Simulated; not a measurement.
Ag (fcc (Cu type)): measured values beside static-lattice DFT from the program (plane waves, PAW), each functional on its own relaxed cell.

Basis and source of the measured values:
- a, V: static lattice; 0 K; static lattice: zero-point anharmonic expansion removed; as given in Daniel Mejia-Rodriguez, S. B. Trickey, Physical review. B. (2018), arXiv:1807.09216
- B₀: static lattice; 0 K; corrected for temperature and zero-point phonon effects; as given in H. Levämäki, M. P. J. Punkkinen, K. Kokko et al., Physical Review B (2014), arXiv:1402.3671
- C11, C12, C44: 0 K or low temperature; 0 K; low-temperature values given for 0 K; zero-point effects included; as given in Changle Li, Song Lu, Levente Vitos, Scripta Materialia (2021), arXiv:2102.01972

```
quantity     measured    LDA    PBE  PBEsol  r²SCAN
-----------  --------  -----  -----  ------  ------
a (Å)           4.062  4.002  4.148   4.053       ?
V (Å³/atom)     16.76  16.03  17.85   16.65       ?
B₀ (GPa)          110    138   90.1     118       ?
C11 (GPa)         131    167      –     144       ?
C12 (GPa)        97.3    125      –     107       ?
C44 (GPa)        51.1   59.7      –    51.4       ?
```

Task: What belongs in the gaps?

Result: 
- a (Å), r²SCAN: 4.105
- V (Å³/atom), r²SCAN: 17.29
- B₀ (GPa), r²SCAN: 102
- C11 (GPa), r²SCAN: 122
- C12 (GPa), r²SCAN: 93.1
- C44 (GPa), r²SCAN: 42.2

Errors where the measurement is reduced to the static lattice: a: LDA -1.5 %, PBE 2.1 %, PBEsol -0.2 %, r²SCAN 1.1 %; V: LDA -4.3 %, PBE 6.5 %, PBEsol -0.6 %, r²SCAN 3.2 %; B₀: LDA 25.4 %, PBE -18.1 %, PBEsol 7.3 %, r²SCAN -7.3 %.

Where the basis is not the static lattice, differences also hold thermal and zero-point effects, which the calculations leave out.

All cells were relaxed under the symmetry of their starts (and spin orders); stability against distortions was not tested throughout. Rows with no word on spin ran without spin polarisation. Scalar-relativistic: spin–orbit coupling is off unless named, which matters more the heavier the elements.

Potentials: the earlier of the program's two PAW sets. The files were generated under PBE; for other functionals the program regenerates the frozen cores, and for LDA and PBEsol the local potential too.

The program is a plane-wave DFT code.
